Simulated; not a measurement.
# AlPN (quartet): PBE, BLYP, r2SCAN, B97M-V, PBE0, B3LYP over vertical spin and charge gaps, def2-QZVPP

How well do these functionals follow the top wave-function level for AlPN (quartet) over vertical spin and charge gaps?

Computed with an electronic-structure code, Gaussian basis. Level: def2-QZVPP, all electrons in the functionals.

To be run: PBE, BLYP, r2SCAN, B97M-V, PBE0, B3LYP, at charge 0, quartet; charge 0, doublet; charge 0, sextet; charge 1, triplet; charge 1, quintet.

5 further runs of the same task are left out: 1 that didn't finish, 4 set aside as unsound or not needed. Runs told in other sessions of the task aren't counted.

### Step 1. The geometry

The geometry is a PBE0/def2-TZVP stationary point (not a proven minimum).

3 atoms, charge 0, spin multiplicity 4.

Atoms are counted from 1 here; the program's logs count them from 0.

Bond lengths: N1–Al2 1.817 Å, Al2–P3 2.195 Å. Angles: N1–Al2–P3 180.0°.

Coordinates:

| atom | x (Å) | y (Å) | z (Å) |
| --- | --- | --- | --- |
| N1 | 0.00000 | 0.00000 | -1.94300 |
| Al2 | 0.00000 | 0.00000 | -0.12620 |
| P3 | 0.00000 | 0.00000 | 2.06920 |

No dispersion term is added; B97M-V holds VV10 nonlocal correlation. B3LYP takes the VWN-RPA correlation.

The geometry shown and the zero of energy belong to the point charge 0, quartet. The yardstick, UCCSD(T), and other wave-function levels (R restricted, U unrestricted, valence and pair active spaces) come from earlier runs.

### Step 2. PBE, charge 0, quartet

in.yaml reads:

```yaml
crystal:
  periodic: [false, false, false]
  atoms:
    - {symbol: N, position_ang: [0.000000, 0.000000, -1.943000]}
    - {symbol: Al, position_ang: [0.000000, 0.000000, -0.126200]}
    - {symbol: P, position_ang: [0.000000, 0.000000, 2.069200]}
basis:
  gaussian: {orbitals: "def2-QZVPP.json"}
magnetization: {spin_polarized: true, initial_magnetization: 3}
hamiltonian: {xc: {name: PBE}}
output: {orbitals: {seedname: orbitals}}
```

On the command line:

```
> dft run in.yaml --threads 1 --pin off --events-out ev --progress --plain --max-ram 2393MiB
```

Log (excerpt; [...] marks lines left out):

```text
Functional definition: PBE
  name "PBE"
  cite "Perdew, Burke & Ernzerhof, Phys. Rev. Lett. 77, 3865 (1996) doi:10.1103/PhysRevLett.77.3865"
  parent pbe
[...]
859 factors; their error is unknown
[...]
mean field -17363.02687074 eV, -638.0794684174 hartree, gradient 4.2e-5 eV, S^2 3.783865; 11 other end points of the search recorded, 0 dependent functions left out
reference -17363.02691194 eV, -638.0794699315 hartree; 19, 16 occupied and 178, 181 virtual orbitals, 859 factors
Total energy: -17363.02691194 eV, -638.0794699315 hartree
```

It took 38 s on 1 thread of Arm Neoverse V2, shared host; peak memory 0.46 GiB.

From the report: ⟨S²⟩ of the determinant 3.784 (pure quartet: 3.75).

### Step 3. PBE, charge 0, doublet

in.yaml: that of step 2 with these lines changed.

```diff
@@ -8,3 +8,3 @@
   gaussian: {orbitals: "def2-QZVPP.json"}
-magnetization: {spin_polarized: true, initial_magnetization: 3}
+magnetization: {spin_polarized: true, initial_magnetization: 1}
 hamiltonian: {xc: {name: PBE}}
```

Same command.

Log (excerpt; [...] marks lines left out):

```text
Functional definition: PBE
  name "PBE"
  cite "Perdew, Burke & Ernzerhof, Phys. Rev. Lett. 77, 3865 (1996) doi:10.1103/PhysRevLett.77.3865"
  parent pbe
[...]
859 factors; their error is unknown
[...]
mean field -17362.97500344 eV, -638.0775623294 hartree, gradient 1.3e-5 eV, S^2 1.689007; 13 other end points of the search recorded, 0 dependent functions left out
reference -17362.97504438 eV, -638.0775638339 hartree; 18, 17 occupied and 179, 180 virtual orbitals, 859 factors
Total energy: -17362.97504438 eV, -638.0775638339 hartree
```

It took 62 s on 1 thread of Arm Neoverse V2, shared host; peak memory 0.53 GiB.

From the report: ⟨S²⟩ of the determinant 1.689 (pure doublet: 0.75). The determinant of PBE (⟨S²⟩ 1.69) is far from a pure spin state, so its energy mixes those of several spin states; that is harmless only where they are near-degenerate.

From charge 0, quartet: +0.052 eV.

### Step 4. PBE, charge 0, sextet

in.yaml: that of step 3 with these lines changed.

```diff
@@ -8,3 +8,3 @@
   gaussian: {orbitals: "def2-QZVPP.json"}
-magnetization: {spin_polarized: true, initial_magnetization: 1}
+magnetization: {spin_polarized: true, initial_magnetization: 5}
 hamiltonian: {xc: {name: PBE}}
```

Launched as before.

Log (excerpt; [...] marks lines left out):

```text
Functional definition: PBE
  name "PBE"
  cite "Perdew, Burke & Ernzerhof, Phys. Rev. Lett. 77, 3865 (1996) doi:10.1103/PhysRevLett.77.3865"
  parent pbe
[...]
859 factors; their error is unknown
[...]
mean field -17360.48845484 eV, -637.9861833535 hartree, gradient 6.7e-6 eV, S^2 8.756477; 12 other end points of the search recorded, 0 dependent functions left out
reference -17360.48849455 eV, -637.9861848129 hartree; 20, 15 occupied and 177, 182 virtual orbitals, 859 factors
Total energy: -17360.48849455 eV, -637.9861848129 hartree
```

Wall time 44 s (1 thread of Arm Neoverse V2, shared host); peak memory 0.44 GiB.

From the report: ⟨S²⟩ of the determinant 8.756 (pure sextet: 8.75).

From charge 0, quartet: +2.538 eV.

### Step 5. PBE, charge 1, triplet

in.yaml: that of step 4 with these lines changed.

```diff
@@ -8,3 +8,4 @@
   gaussian: {orbitals: "def2-QZVPP.json"}
-magnetization: {spin_polarized: true, initial_magnetization: 5}
+total_charge: 1
+magnetization: {spin_polarized: true, initial_magnetization: 2}
 hamiltonian: {xc: {name: PBE}}
```

Same command.

Log (excerpt; [...] marks lines left out):

```text
Functional definition: PBE
  name "PBE"
  cite "Perdew, Burke & Ernzerhof, Phys. Rev. Lett. 77, 3865 (1996) doi:10.1103/PhysRevLett.77.3865"
  parent pbe
[...]
859 factors; their error is unknown
[...]
mean field -17354.29077719 eV, -637.7584229011 hartree, gradient 1.1e-5 eV, S^2 2.945639; 17 other end points of the search recorded, 0 dependent functions left out
reference -17354.29081842 eV, -637.7584244162 hartree; 18, 16 occupied and 179, 181 virtual orbitals, 859 factors
Total energy: -17354.29081842 eV, -637.7584244162 hartree
```

Wall time 82 s (1 thread of Arm Neoverse V2, shared host); peak memory 0.51 GiB.

From the report: ⟨S²⟩ of the determinant 2.946 (pure triplet: 2.00). The determinant of PBE (⟨S²⟩ 2.95) is far from a pure spin state, so its energy mixes those of several spin states; that is harmless only where they are near-degenerate.

From charge 0, quartet: +8.736 eV.

### Step 6. PBE, charge 1, quintet

in.yaml: that of step 5 with these lines changed.

```diff
@@ -9,3 +9,3 @@
 total_charge: 1
-magnetization: {spin_polarized: true, initial_magnetization: 2}
+magnetization: {spin_polarized: true, initial_magnetization: 4}
 hamiltonian: {xc: {name: PBE}}
```

The command is unchanged.

Log (excerpt; [...] marks lines left out):

```text
Functional definition: PBE
  name "PBE"
  cite "Perdew, Burke & Ernzerhof, Phys. Rev. Lett. 77, 3865 (1996) doi:10.1103/PhysRevLett.77.3865"
  parent pbe
[...]
859 factors; their error is unknown
[...]
mean field -17354.51285798 eV, -637.7665842196 hartree, gradient 7.3e-6 eV, S^2 6.009132; 5 other end points of the search recorded, 0 dependent functions left out
reference -17354.51290118 eV, -637.7665858069 hartree; 19, 15 occupied and 178, 182 virtual orbitals, 859 factors
Total energy: -17354.51290118 eV, -637.7665858069 hartree
```

Run time: 21 s. Hardware: 1 thread of Arm Neoverse V2, shared host; peak memory 0.39 GiB.

From the report: ⟨S²⟩ of the determinant 6.009 (pure quintet: 6.00).

From charge 0, quartet: +8.514 eV.

### Step 7. BLYP, charge 0, quartet

in.yaml: that of step 6 with these lines changed.

```diff
@@ -8,5 +8,3 @@
   gaussian: {orbitals: "def2-QZVPP.json"}
-total_charge: 1
-magnetization: {spin_polarized: true, initial_magnetization: 4}
-hamiltonian: {xc: {name: PBE}}
-output: {orbitals: {seedname: orbitals}}
+magnetization: {spin_polarized: true, initial_magnetization: 3}
+hamiltonian: {xc: {name: BLYP}}
```

Launched as before.

Log (excerpt; [...] marks lines left out):

```text
Functional definition: BLYP
  name "BLYP"
  cite "Becke, Phys. Rev. A 38, 3098 (1988) doi:10.1103/PhysRevA.38.3098"
  cite "Lee, Yang & Parr, Phys. Rev. B 37, 785 (1988) doi:10.1103/PhysRevB.37.785"
[...]
859 factors; their error is unknown
[...]
mean field -17372.85554847 eV, -638.4406656620 hartree, gradient 1.2e-5 eV, S^2 3.779711; 15 other end points of the search recorded, 0 dependent functions left out
reference -17372.85583690 eV, -638.4406762615 hartree; 19, 16 occupied and 178, 181 virtual orbitals, 859 factors
Total energy: -17372.85583690 eV, -638.4406762615 hartree
```

Wall time 67 s (1 thread of Arm Neoverse V2, shared host); peak memory 0.49 GiB.

From the report: ⟨S²⟩ of the determinant 3.780 (pure quartet: 3.75).

### Step 8. BLYP, charge 0, doublet

in.yaml: that of step 7 with these lines changed.

```diff
@@ -8,3 +8,3 @@
   gaussian: {orbitals: "def2-QZVPP.json"}
-magnetization: {spin_polarized: true, initial_magnetization: 3}
+magnetization: {spin_polarized: true, initial_magnetization: 1}
 hamiltonian: {xc: {name: BLYP}}
```

Launched as before.

Log (excerpt; [...] marks lines left out):

```text
Functional definition: BLYP
  name "BLYP"
  cite "Becke, Phys. Rev. A 38, 3098 (1988) doi:10.1103/PhysRevA.38.3098"
  cite "Lee, Yang & Parr, Phys. Rev. B 37, 785 (1988) doi:10.1103/PhysRevB.37.785"
[...]
859 factors; their error is unknown
[...]
mean field -17372.83741077 eV, -638.4399991135 hartree, gradient 1.3e-5 eV, S^2 1.664759; 11 other end points of the search recorded, 0 dependent functions left out
reference -17372.83769789 eV, -638.4400096649 hartree; 18, 17 occupied and 179, 180 virtual orbitals, 859 factors
Total energy: -17372.83769789 eV, -638.4400096649 hartree
```

It took 62 s on 1 thread of Arm Neoverse V2, shared host; peak memory 0.53 GiB.

From the report: ⟨S²⟩ of the determinant 1.665 (pure doublet: 0.75). The determinant of BLYP (⟨S²⟩ 1.66) is far from a pure spin state, so its energy mixes those of several spin states; that is harmless only where they are near-degenerate.

From charge 0, quartet: +0.018 eV.

### Step 9. BLYP, charge 0, sextet

in.yaml: that of step 8 with these lines changed.

```diff
@@ -8,3 +8,3 @@
   gaussian: {orbitals: "def2-QZVPP.json"}
-magnetization: {spin_polarized: true, initial_magnetization: 1}
+magnetization: {spin_polarized: true, initial_magnetization: 5}
 hamiltonian: {xc: {name: BLYP}}
```

Launched as before.

Log (excerpt; [...] marks lines left out):

```text
Functional definition: BLYP
  name "BLYP"
  cite "Becke, Phys. Rev. A 38, 3098 (1988) doi:10.1103/PhysRevA.38.3098"
  cite "Lee, Yang & Parr, Phys. Rev. B 37, 785 (1988) doi:10.1103/PhysRevB.37.785"
[...]
859 factors; their error is unknown
[...]
mean field -17370.19481280 eV, -638.3428854296 hartree, gradient 1.0e-5 eV, S^2 8.755706; 10 other end points of the search recorded, 0 dependent functions left out
reference -17370.19509478 eV, -638.3428957922 hartree; 20, 15 occupied and 177, 182 virtual orbitals, 859 factors
Total energy: -17370.19509478 eV, -638.3428957922 hartree
```

Wall time 42 s (1 thread of Arm Neoverse V2, shared host); peak memory 0.45 GiB.

From the report: ⟨S²⟩ of the determinant 8.756 (pure sextet: 8.75).

From charge 0, quartet: +2.661 eV.

### Step 10. BLYP, charge 1, triplet

in.yaml: that of step 9 with these lines changed.

```diff
@@ -8,3 +8,4 @@
   gaussian: {orbitals: "def2-QZVPP.json"}
-magnetization: {spin_polarized: true, initial_magnetization: 5}
+total_charge: 1
+magnetization: {spin_polarized: true, initial_magnetization: 2}
 hamiltonian: {xc: {name: BLYP}}
```

Launched as before.

Log (excerpt; [...] marks lines left out):

```text
Functional definition: BLYP
  name "BLYP"
  cite "Becke, Phys. Rev. A 38, 3098 (1988) doi:10.1103/PhysRevA.38.3098"
  cite "Lee, Yang & Parr, Phys. Rev. B 37, 785 (1988) doi:10.1103/PhysRevB.37.785"
[...]
859 factors; their error is unknown
[...]
mean field -17364.26163801 eV, -638.1248452775 hartree, gradient 3.3e-5 eV, S^2 2.923018; 16 other end points of the search recorded, 0 dependent functions left out
reference -17364.26194196 eV, -638.1248564475 hartree; 18, 16 occupied and 179, 181 virtual orbitals, 859 factors
Total energy: -17364.26194196 eV, -638.1248564475 hartree
```

It took 67 s on 1 thread of Arm Neoverse V2, shared host; peak memory 0.52 GiB.

From the report: ⟨S²⟩ of the determinant 2.923 (pure triplet: 2.00). The determinant of BLYP (⟨S²⟩ 2.92) is far from a pure spin state, so its energy mixes those of several spin states; that is harmless only where they are near-degenerate.

From charge 0, quartet: +8.594 eV.

### Step 11. BLYP, charge 1, quintet

in.yaml: that of step 10 with these lines changed.

```diff
@@ -9,3 +9,3 @@
 total_charge: 1
-magnetization: {spin_polarized: true, initial_magnetization: 2}
+magnetization: {spin_polarized: true, initial_magnetization: 4}
 hamiltonian: {xc: {name: BLYP}}
```

The command is unchanged.

Log (excerpt; [...] marks lines left out):

```text
Functional definition: BLYP
  name "BLYP"
  cite "Becke, Phys. Rev. A 38, 3098 (1988) doi:10.1103/PhysRevA.38.3098"
  cite "Lee, Yang & Parr, Phys. Rev. B 37, 785 (1988) doi:10.1103/PhysRevB.37.785"
[...]
859 factors; their error is unknown
[...]
mean field -17364.40251138 eV, -638.1300222784 hartree, gradient 4.9e-6 eV, S^2 6.007565; 7 other end points of the search recorded, 0 dependent functions left out
reference -17364.40281737 eV, -638.1300335235 hartree; 19, 15 occupied and 178, 182 virtual orbitals, 859 factors
Total energy: -17364.40281737 eV, -638.1300335235 hartree
```

Wall time 35 s (1 thread of Arm Neoverse V2, shared host); peak memory 0.44 GiB.

From the report: ⟨S²⟩ of the determinant 6.008 (pure quintet: 6.00).

From charge 0, quartet: +8.453 eV.

### Step 12. r2SCAN, charge 0, quartet

in.yaml: that of step 11 with these lines changed.

```diff
@@ -8,4 +8,3 @@
   gaussian: {orbitals: "def2-QZVPP.json"}
-total_charge: 1
-magnetization: {spin_polarized: true, initial_magnetization: 4}
-hamiltonian: {xc: {name: BLYP}}
+magnetization: {spin_polarized: true, initial_magnetization: 3}
+hamiltonian: {xc: {name: r2SCAN}}
```

Same command.

Log (excerpt; [...] marks lines left out):

```text
Functional definition: r2SCAN
  name "r2SCAN"
  cite "Furness, Kaplan, Ning, Perdew & Sun, J. Phys. Chem. Lett. 11, 8208 (2020) doi:10.1021/acs.jpclett.0c02405"
  cite "Furness, Kaplan, Ning, Perdew & Sun, J. Phys. Chem. Lett. 11, 9248 (2020) doi:10.1021/acs.jpclett.0c03077"
  parent r2scan
[...]
859 factors; their error is unknown
[...]
mean field -17370.35632065 eV, -638.3488207336 hartree, gradient 3.7e-5 eV, S^2 3.829551; 13 other end points of the search recorded, 0 dependent functions left out
reference -17370.35633887 eV, -638.3488214031 hartree; 19, 16 occupied and 178, 181 virtual orbitals, 859 factors
Total energy: -17370.35633887 eV, -638.3488214031 hartree
```

Run time: 2.3 min. Hardware: 1 thread of Arm Neoverse V2, shared host; peak memory 0.54 GiB.

From the report: ⟨S²⟩ of the determinant 3.830 (pure quartet: 3.75).

### Step 13. r2SCAN, charge 0, doublet

in.yaml: that of step 12 with these lines changed.

```diff
@@ -8,3 +8,3 @@
   gaussian: {orbitals: "def2-QZVPP.json"}
-magnetization: {spin_polarized: true, initial_magnetization: 3}
+magnetization: {spin_polarized: true, initial_magnetization: 1}
 hamiltonian: {xc: {name: r2SCAN}}
```

The command is unchanged.

Log (excerpt; [...] marks lines left out):

```text
Functional definition: r2SCAN
  name "r2SCAN"
  cite "Furness, Kaplan, Ning, Perdew & Sun, J. Phys. Chem. Lett. 11, 8208 (2020) doi:10.1021/acs.jpclett.0c02405"
  cite "Furness, Kaplan, Ning, Perdew & Sun, J. Phys. Chem. Lett. 11, 9248 (2020) doi:10.1021/acs.jpclett.0c03077"
  parent r2scan
[...]
859 factors; their error is unknown
[...]
mean field -17370.29188939 eV, -638.3464529285 hartree, gradient 5.2e-6 eV, S^2 1.767921; 13 other end points of the search recorded, 0 dependent functions left out
reference -17370.29190775 eV, -638.3464536029 hartree; 18, 17 occupied and 179, 180 virtual orbitals, 859 factors
Total energy: -17370.29190775 eV, -638.3464536029 hartree
```

Wall time 1.8 min (1 thread of Arm Neoverse V2, shared host); peak memory 0.56 GiB.

From the report: ⟨S²⟩ of the determinant 1.768 (pure doublet: 0.75). The determinant of r2SCAN (⟨S²⟩ 1.77) is far from a pure spin state, so its energy mixes those of several spin states; that is harmless only where they are near-degenerate.

From charge 0, quartet: +0.064 eV.

### Step 14. r2SCAN, charge 0, sextet

in.yaml: that of step 13 with these lines changed.

```diff
@@ -8,3 +8,3 @@
   gaussian: {orbitals: "def2-QZVPP.json"}
-magnetization: {spin_polarized: true, initial_magnetization: 1}
+magnetization: {spin_polarized: true, initial_magnetization: 5}
 hamiltonian: {xc: {name: r2SCAN}}
```

Same command.

Log (excerpt; [...] marks lines left out):

```text
Functional definition: r2SCAN
  name "r2SCAN"
  cite "Furness, Kaplan, Ning, Perdew & Sun, J. Phys. Chem. Lett. 11, 8208 (2020) doi:10.1021/acs.jpclett.0c02405"
  cite "Furness, Kaplan, Ning, Perdew & Sun, J. Phys. Chem. Lett. 11, 9248 (2020) doi:10.1021/acs.jpclett.0c03077"
  parent r2scan
[...]
859 factors; their error is unknown
[...]
mean field -17367.89940349 eV, -638.2585306933 hartree, gradient 8.6e-6 eV, S^2 8.763790; 10 other end points of the search recorded, 0 dependent functions left out
reference -17367.89941932 eV, -638.2585312751 hartree; 20, 15 occupied and 177, 182 virtual orbitals, 859 factors
Total energy: -17367.89941932 eV, -638.2585312751 hartree
```

Wall time 1.8 min (1 thread of Arm Neoverse V2, shared host); peak memory 0.55 GiB.

From the report: ⟨S²⟩ of the determinant 8.764 (pure sextet: 8.75).

From charge 0, quartet: +2.457 eV.

### Step 15. r2SCAN, charge 1, triplet

in.yaml: that of step 14 with these lines changed.

```diff
@@ -8,3 +8,4 @@
   gaussian: {orbitals: "def2-QZVPP.json"}
-magnetization: {spin_polarized: true, initial_magnetization: 5}
+total_charge: 1
+magnetization: {spin_polarized: true, initial_magnetization: 2}
 hamiltonian: {xc: {name: r2SCAN}}
```

The command is unchanged.

Log (excerpt; [...] marks lines left out):

```text
Functional definition: r2SCAN
  name "r2SCAN"
  cite "Furness, Kaplan, Ning, Perdew & Sun, J. Phys. Chem. Lett. 11, 8208 (2020) doi:10.1021/acs.jpclett.0c02405"
  cite "Furness, Kaplan, Ning, Perdew & Sun, J. Phys. Chem. Lett. 11, 9248 (2020) doi:10.1021/acs.jpclett.0c03077"
  parent r2scan
[...]
859 factors; their error is unknown
[...]
mean field -17361.79587571 eV, -638.0342301844 hartree, gradient 3.0e-5 eV, S^2 2.992950; 9 other end points of the search recorded, 0 dependent functions left out
reference -17361.79589010 eV, -638.0342307133 hartree; 18, 16 occupied and 179, 181 virtual orbitals, 859 factors
Total energy: -17361.79589010 eV, -638.0342307133 hartree
```

Run time: 1.7 min. Hardware: 1 thread of Arm Neoverse V2, shared host; peak memory 0.55 GiB.

From the report: ⟨S²⟩ of the determinant 2.993 (pure triplet: 2.00). The determinant of r2SCAN (⟨S²⟩ 2.99) is far from a pure spin state, so its energy mixes those of several spin states; that is harmless only where they are near-degenerate.

From charge 0, quartet: +8.560 eV.

### Step 16. r2SCAN, charge 1, quintet

in.yaml: that of step 15 with these lines changed.

```diff
@@ -9,3 +9,3 @@
 total_charge: 1
-magnetization: {spin_polarized: true, initial_magnetization: 2}
+magnetization: {spin_polarized: true, initial_magnetization: 4}
 hamiltonian: {xc: {name: r2SCAN}}
```

The command is unchanged.

Log (excerpt; [...] marks lines left out):

```text
Functional definition: r2SCAN
  name "r2SCAN"
  cite "Furness, Kaplan, Ning, Perdew & Sun, J. Phys. Chem. Lett. 11, 8208 (2020) doi:10.1021/acs.jpclett.0c02405"
  cite "Furness, Kaplan, Ning, Perdew & Sun, J. Phys. Chem. Lett. 11, 9248 (2020) doi:10.1021/acs.jpclett.0c03077"
  parent r2scan
[...]
859 factors; their error is unknown
[...]
mean field -17361.96729726 eV, -638.0405298102 hartree, gradient 3.9e-5 eV, S^2 6.018121; 5 other end points of the search recorded, 0 dependent functions left out
reference -17361.96731189 eV, -638.0405303478 hartree; 19, 15 occupied and 178, 182 virtual orbitals, 859 factors
Total energy: -17361.96731189 eV, -638.0405303478 hartree
```

Wall time 51 s (1 thread of Arm Neoverse V2, shared host); peak memory 0.44 GiB.

From the report: ⟨S²⟩ of the determinant 6.018 (pure quintet: 6.00).

From charge 0, quartet: +8.389 eV.

### Step 17. B97M-V, charge 0, quartet

in.yaml: that of step 16 with these lines changed.

```diff
@@ -8,4 +8,3 @@
   gaussian: {orbitals: "def2-QZVPP.json"}
-total_charge: 1
-magnetization: {spin_polarized: true, initial_magnetization: 4}
-hamiltonian: {xc: {name: r2SCAN}}
+magnetization: {spin_polarized: true, initial_magnetization: 3}
+hamiltonian: {xc: {name: B97M-V}}
```

Same command.

Log (excerpt; [...] marks lines left out):

```text
Functional definition: B97M-V
  name "B97M-V"
  cite "Mardirossian & Head-Gordon, J. Chem. Phys. 142, 074111 (2015) doi:10.1063/1.4907719"
  cite "Becke, J. Chem. Phys. 107, 8554 (1997) doi:10.1063/1.475007"
  cite "Vydrov & Van Voorhis, J. Chem. Phys. 133, 244103 (2010) doi:10.1063/1.3521275"
  # Of w^i u^j: cxij and so on, Table III.
[...]
  gx(w, u) = cx00 + cx01*u + cx02*u^2 + (cx10 + cx11*u)*w
[...]
  gos(w, u) = cos00 + cos01*u + cos03*u^3 + cos10*w + cos32*w^3*u^2
[...]
      + integral(e_c_pw_mod_opposite_spin*gos(b97_w_opposite, b97_u_opposite)) + vv10(b, c)
859 factors; their error is unknown
[...]
mean field -17368.20790337 eV, -638.2698678546 hartree, gradient 2.7e-5 eV, S^2 3.801740; 9 other end points of the search recorded, 0 dependent functions left out
reference -17368.20796479 eV, -638.2698701117 hartree; 19, 16 occupied and 178, 181 virtual orbitals, 859 factors
Total energy: -17368.20796479 eV, -638.2698701117 hartree
```

Wall time 2.7 min (1 thread of Arm Neoverse V2, shared host); peak memory 0.58 GiB.

From the report: ⟨S²⟩ of the determinant 3.802 (pure quartet: 3.75).

(Continued in part 2 of 2.)
